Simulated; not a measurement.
Question: IrO2 (rutile, P4_2/mnm) is relaxed with PBEsol (plane waves, PAW). What lattice parameters of the conventional cell result?

Answer: a = 4.471 Å, c = 3.154 Å.

Question: Give the free coordinates with the occupied sites.

Answer: In one choice of origin and axes:

```tsv
atom	site	symmetry	x	y	z
Ir	2a	m.mm	0.0000	0.0000	0.0000
O	4f	m.2m	0.3089	0.3089	0.0000
```

Question: Is it a metal or does it have a gap at this level?

Answer: No gap at this level.

Measured, for comparison: a (Å) 4.505 [room temperature; as given in Zenji Hiroi, Progress in Solid State Chemistry (2015), arXiv:1503.02262] against 4.471; c (Å) 3.159 [room temperature; as given in Zenji Hiroi, Progress in Solid State Chemistry (2015), arXiv:1503.02262] against 3.154. The calculation is for a static lattice.

Symmetry was held in the PBEsol relaxation. No spin polarisation was allowed. The volume moved by -16 % from the start of the relaxation. Spin–orbit coupling is left out wherever it is not named.

Potentials: the later of the program's two PAW sets.
